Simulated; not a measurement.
**SiPH (singlet): the correlation ladder at distance Si1–P2 = 1.647 Å, 6-31G**

Aim: climb from Hartree-Fock through coupled cluster and multireference methods for SiPH (singlet) at one geometry and basis, and see what each rung misses.

Computed with an electronic-structure code, Gaussian basis. Level: 6-31G, core rule «outside noble gas», up to 10 orbitals frozen.

The runs, in order: UHF; CCSD(T) on RHF; BCCD(T) on RHF; CISD; CCSDT(Q) on RHF; CCSDTQ on RHF; CASSCF and MRCISD+Q, 2 electrons in 2 orbitals; CASSCF and NEVPT2, 2 electrons in 2 orbitals; CASSCF and MRCISD+Q, 10 electrons in 9 orbitals; CASSCF and NEVPT2, 10 electrons in 9 orbitals; Full CI.

8 further runs of the same task are left out: 1 for a known fault of the program, 7 that didn't finish. Runs told in other sessions of the task aren't counted.

## 1. The geometry

The geometry derives from a PBE0/def2-TZVP stationary point (not a proven minimum). One bond is set to the value named and the two fragments are kept rigid.

3 atoms, charge 0, spin multiplicity 1.

Atoms are counted from 1 here; the program's logs count them from 0.

Bond lengths: Si1–P2 1.647 Å, Si1–H3 1.589 Å, P2–H3 1.492 Å. Angles: P2–Si1–H3 54.9°, Si1–P2–H3 60.6°, Si1–H3–P2 64.5°.

Coordinates:

```mol
HPSi
  3D, bonds by distance, orders not assigned

  3  3  0  0  0  0  0  0  0  0999 V2000
    0.0000   -0.0122    0.8648 Si  0  0
    0.0000   -0.0305   -0.7821 P   0  0
    0.0000    1.2773   -0.0643 H   0  0
  1  2  8  0
  1  3  8  0
  2  3  8  0
M  END
```

In the tables R marks a restricted determinant and U an unrestricted one; 'pair' is the active space of 2 electrons in 2 orbitals; 'valence' is the active space of 10 electrons in 9 orbitals; energies count from the table's Hartree-Fock row.

## 2. UHF

Input file in.yaml:

```yaml
crystal:
  periodic: [false, false, false]
  atoms:
    - {symbol: Si, position_ang: [0.000000, -0.012167, 0.864817]}
    - {symbol: P, position_ang: [0.000000, -0.030534, -0.782081]}
    - {symbol: H, position_ang: [0.000000, 1.277315, -0.064310]}
basis:
  gaussian: {orbitals: 6-31G}
magnetization: {spin_polarized: true, initial_magnetization: 0}
hamiltonian: {xc: hf}
output: {orbitals: {seedname: orbitals}}
```

Run with:

```console
dft run in.yaml --threads 1 --pin off --events-out ev --progress --plain --max-ram 4096MiB --backend cpu
```

Output:

```text
Functional definition: HF
  name "HF"
  cite "Fock, Z. Phys. 61, 126 (1930) doi:10.1007/BF01340294"
  parent pbe
  exchange = exact_x
  correlation = 0
312 factors; integrals over basis functions are off by at most 2.6e-4 eV
mean field evaluation 1: about -17139.9559 eV, gradient 7.7e0 eV
mean field evaluation 2: about -17139.9676 eV, gradient 7.7e0 eV
mean field evaluation 4: about -17140.5373 eV, gradient 8.8e-1 eV
mean field evaluation 8: about -17140.5464 eV, gradient 9.1e-6 eV
mean field -17140.54642701 eV, -629.9034629129 hartree, gradient 4.6e-5 eV, S^2 0.000000; 0 other end points of the search recorded, 0 dependent functions left out
reference -17140.54642701 eV, -629.9034629129 hartree; 15, 15 occupied and 13, 13 virtual orbitals, 312 factors
Total energy: -17140.54642701 eV, -629.9034629129 hartree
```

Run time: 0.21 s. Hardware: 1 thread of AMD EPYC 7R13, shared host.

From the report: ⟨S²⟩ of the determinant 0.000 (pure singlet: 0.00).

The unrestricted search falls back on the restricted solution.

## 3. CCSD(T) on RHF

in.yaml, as its differences from that of step 2:

```diff
@@ -8,4 +8,4 @@
   gaussian: {orbitals: 6-31G}
-magnetization: {spin_polarized: true, initial_magnetization: 0}
-hamiltonian: {xc: hf}
-output: {orbitals: {seedname: orbitals}}
+magnetization: {spin_polarized: false}
+correlation: {method: ccsd_t, electrons: outside_noble_gas}
+output: {forces: true}
```

The command is unchanged.

Output (excerpt; [...] marks lines left out):

```text
Functional definition: HF
  name "HF"
  cite "Fock, Z. Phys. 61, 126 (1930) doi:10.1007/BF01340294"
  parent pbe
[...]
312 factors; integrals over basis functions are off by at most 2.6e-4 eV
[...]
mean field -17140.54642701 eV, -629.9034629129 hartree, gradient 2.7e-6 eV, S^2 0.000000; 0 other end points of the search recorded, 0 dependent functions left out
10 core orbitals not correlated: weight in the atoms' cores, before any rotation towards them, 1.000 or more for the frozen orbitals, at most 0.000 for the correlated occupied ones
reference -17140.54642701 eV, -629.9034629129 hartree; 5, 5 occupied and 13, 13 virtual orbitals, 312 factors
second order -2.67962331 eV of doubles, -0.00000000 eV of singles
cycle   1  -2.97763373 eV  change   -3.0e-1 eV  update   6.2e-2
[...]
cycle  10  -3.13778114 eV  change   -1.6e-6 eV  update   3.7e-6
perturbative correction -0.09204755 eV, -0.0033826851 hartree
[...]
Total energy: -17143.77625570 eV, -630.0221569282 hartree
Atom 0 at     0.000000    -0.012167     0.864817 Å, force     0.000000    -0.965260    28.775265 eV/Å
Atom 1 at     0.000000    -0.030534    -0.782081 Å, force    -0.000000    -0.915657   -28.187941 eV/Å
Atom 2 at     0.000000     1.277315    -0.064310 Å, force     0.000000     1.880917    -0.587324 eV/Å
Dipole moment:    -0.000000    -0.006183     0.022325 e Å
```

Wall time 0.39 s (1 thread of AMD EPYC 7R13, shared host).

From the report: correlation -3.2298 eV; T1 0.015; largest double amplitude 0.09.

## 4. BCCD(T) on RHF

in.yaml, as its differences from that of step 3:

```diff
@@ -9,3 +9,2 @@
 magnetization: {spin_polarized: false}
-correlation: {method: ccsd_t, electrons: outside_noble_gas}
-output: {forces: true}
+correlation: {method: bccd_t, electrons: outside_noble_gas}
```

The command is unchanged.

Output (excerpt; [...] marks lines left out):

```text
Functional definition: HF
  name "HF"
  cite "Fock, Z. Phys. 61, 126 (1930) doi:10.1007/BF01340294"
  parent pbe
[...]
312 factors; integrals over basis functions are off by at most 2.6e-4 eV
[...]
mean field -17140.54642701 eV, -629.9034629129 hartree, gradient 2.7e-6 eV, S^2 0.000000; 0 other end points of the search recorded, 0 dependent functions left out
10 core orbitals not correlated: weight in the atoms' cores, before any rotation towards them, 1.000 or more for the frozen orbitals, at most 0.000 for the correlated occupied ones
reference -17140.54642701 eV, -629.9034629129 hartree; 5, 5 occupied and 13, 13 virtual orbitals, 312 factors
second order -2.67962331 eV of doubles, -0.00000000 eV of singles
cycle   1  -2.98474310 eV  change   -3.1e-1 eV  update   6.2e-2
[...]
cycle  10  -3.13356841 eV  change    7.2e-8 eV  update   4.4e-6
perturbative correction -0.09530995 eV, -0.0035025759 hartree
Total energy: -17143.77530537 eV, -630.0221220039 hartree
```

Wall time 0.3 s (1 thread of AMD EPYC 7R13, shared host).

From the report: correlation -3.2289 eV; largest double amplitude 0.09.

## 5. CISD

in.yaml, as its differences from that of step 4:

```diff
@@ -8,3 +8,2 @@
   gaussian: {orbitals: 6-31G}
-magnetization: {spin_polarized: false}
-correlation: {method: bccd_t, electrons: outside_noble_gas}
+correlation: {active_space: {ras: {orbitals: [5, 0, 13], electrons: 10, max_holes: 2, max_particles: 2}, fixed_orbitals: true}}
```

Launched as before.

Output:

```text
Functional definition: HF
  name "HF"
  cite "Fock, Z. Phys. 61, 126 (1930) doi:10.1007/BF01340294"
  parent pbe
  exchange = exact_x
  correlation = 0
312 factors; integrals over basis functions are off by at most 2.6e-4 eV
mean field evaluation 1: about -17139.9559 eV, gradient 1.1e1 eV
mean field evaluation 2: about -17139.9676 eV, gradient 1.1e1 eV
mean field evaluation 4: about -17140.5373 eV, gradient 1.2e0 eV
mean field evaluation 8: about -17140.5464 eV, gradient 1.3e-2 eV
mean field -17140.54642701 eV, -629.9034629129 hartree, gradient 2.7e-6 eV, S^2 0.000000; 0 other end points of the search recorded, 0 dependent functions left out
reference -17140.54642701 eV, -629.9034629129 hartree; 15, 15 occupied and 13, 13 virtual orbitals, 312 factors
state -17143.50334479 eV, -630.0121276371 hartree
Total energy: -17143.50334479 eV, -630.0121276371 hartree
```

Run time: 0.33 s. Hardware: 1 thread of AMD EPYC 7R13, shared host.

From the report: 3,236 determinants.

## 6. CCSDT(Q) on RHF

in.yaml, as its differences from that of step 5:

```diff
@@ -8,2 +8,3 @@
   gaussian: {orbitals: 6-31G}
-correlation: {active_space: {ras: {orbitals: [5, 0, 13], electrons: 10, max_holes: 2, max_particles: 2}, fixed_orbitals: true}}
+magnetization: {spin_polarized: false}
+correlation: {method: ccsdt_q, electrons: outside_noble_gas}
```

The command is unchanged.

Output (excerpt; [...] marks lines left out):

```text
Functional definition: HF
  name "HF"
  cite "Fock, Z. Phys. 61, 126 (1930) doi:10.1007/BF01340294"
  parent pbe
[...]
565 factors; integrals over basis functions are off by at most 5.9e-8 eV
[...]
mean field -17140.54659244 eV, -629.9034689925 hartree, gradient 3.0e-6 eV, S^2 0.000000; 0 other end points of the search recorded, 0 dependent functions left out
10 core orbitals not correlated: weight in the atoms' cores, before any rotation towards them, 1.000 or more for the frozen orbitals, at most 0.000 for the correlated occupied ones
reference -17140.54659244 eV, -629.9034689925 hartree; 5, 5 occupied and 13, 13 virtual orbitals, 565 factors
second order -2.67966076 eV of doubles, -0.00000000 eV of singles
cycle   1  -2.97764849 eV  change   -3.0e-1 eV  update   6.9e-2
[...]
cycle  14  -3.24395988 eV  change   -3.3e-7 eV  update   3.7e-7
perturbative correction -0.00789605 eV, -0.0002901745 hartree
Total energy: -17143.79844837 eV, -630.0229724937 hartree
```

It took 0.81 s on 1 thread of AMD EPYC 7R13, shared host.

From the report: correlation -3.2519 eV; T1 0.014; largest double amplitude 0.10.

## 7. CCSDTQ on RHF

in.yaml, as its differences from that of step 6:

```diff
@@ -9,2 +9,2 @@
 magnetization: {spin_polarized: false}
-correlation: {method: ccsdt_q, electrons: outside_noble_gas}
+correlation: {method: ccsdtq, electrons: outside_noble_gas}
```

Launched as before.

Output (excerpt; [...] marks lines left out):

```text
Functional definition: HF
  name "HF"
  cite "Fock, Z. Phys. 61, 126 (1930) doi:10.1007/BF01340294"
  parent pbe
[...]
565 factors; integrals over basis functions are off by at most 5.9e-8 eV
[...]
mean field -17140.54659244 eV, -629.9034689925 hartree, gradient 3.0e-6 eV, S^2 0.000000; 0 other end points of the search recorded, 0 dependent functions left out
10 core orbitals not correlated: weight in the atoms' cores, before any rotation towards them, 1.000 or more for the frozen orbitals, at most 0.000 for the correlated occupied ones
reference -17140.54659244 eV, -629.9034689925 hartree; 5, 5 occupied and 13, 13 virtual orbitals, 565 factors
second order -2.67966076 eV of doubles, -0.00000000 eV of singles
cycle   1  -2.97764842 eV  change   -3.0e-1 eV  update   6.9e-2
[...]
cycle  15  -3.25241559 eV  change   -1.0e-7 eV  update   2.7e-7
Total energy: -17143.79900803 eV, -630.0229930609 hartree
```

Run time: 8 s. Hardware: 1 thread of AMD EPYC 7R13, shared host.

From the report: correlation -3.2524 eV; T1 0.014; largest double amplitude 0.10.

## 8. CASSCF and MRCISD+Q, 2 electrons in 2 orbitals

in.yaml, as its differences from that of step 7:

```diff
@@ -8,3 +8,2 @@
   gaussian: {orbitals: 6-31G}
-magnetization: {spin_polarized: false}
-correlation: {method: ccsdtq, electrons: outside_noble_gas}
+correlation: {method: fic_mrcisd_q, electrons: outside_noble_gas, active_space: {window: {electrons: 2, orbitals: 2}}}
```

Launched as before.

Output (excerpt; [...] marks lines left out):

```text
Functional definition: HF
  name "HF"
  cite "Fock, Z. Phys. 61, 126 (1930) doi:10.1007/BF01340294"
  parent pbe
[...]
312 factors; integrals over basis functions are off by at most 2.6e-4 eV
[...]
mean field -17140.54642701 eV, -629.9034629129 hartree, gradient 2.7e-6 eV, S^2 0.000000; 0 other end points of the search recorded, 0 dependent functions left out
reference -17140.54642701 eV, -629.9034629129 hartree; 15, 15 occupied and 13, 13 virtual orbitals, 312 factors
state -17140.99099766 eV, -629.9198005831 hartree
contracted CI cycle   1: correlation 0.00000000 eV, 0.0000000000 hartree, residual 1.02e1 eV
contracted CI cycle   2: correlation -2.43947916 eV, -0.0896492056 hartree, residual 2.06e0 eV
contracted CI cycle   3: correlation -2.56038422 eV, -0.0940923845 hartree, residual 6.23e-1 eV
contracted CI cycle   4: correlation -2.57103507 eV, -0.0944837960 hartree, residual 2.15e-1 eV
[...]
contracted CI cycle   5: correlation -2.76807732 eV, -0.1017249651 hartree, residual 7.59e-2 eV
contracted CI cycle   6: correlation -2.76826791 eV, -0.1017319692 hartree, residual 2.85e-2 eV
contracted CI cycle   7: correlation -2.76829400 eV, -0.1017329282 hartree, residual 1.09e-2 eV
contracted CI cycle   8: correlation -2.76829775 eV, -0.1017330660 hartree, residual 3.74e-3 eV
contracted CI cycle   9: correlation -2.76829823 eV, -0.1017330834 hartree, residual 1.38e-3 eV
state -17140.77793908 eV, -629.9119708245 hartree; corrected -17143.76555343 eV, -630.0217636270 hartree
state -17140.77793908 eV, -629.9119708245 hartree; corrected -17143.76555343 eV, -630.0217636270 hartree
the orbitals are reached from a further start. From the first start the search ends at -17140.99098833 eV, -629.9198002402 hartree
WARN: the results are in doubt because another end's mean lies 0.213 eV lower, and its corrected mean 0.003 eV higher
Total energy: -17143.76555343 eV, -630.0217636270 hartree
In doubt: another end's mean lies 0.213 eV lower, and its corrected mean 0.003 eV higher
```

Run time: 0.75 s. Hardware: 1 thread of AMD EPYC 7R13, shared host.

From the report: 4 determinants; active occupations 1.98, 0.02. The program marks this result as in doubt; its last lines say why.

(Part 1 of 2 ends here.)
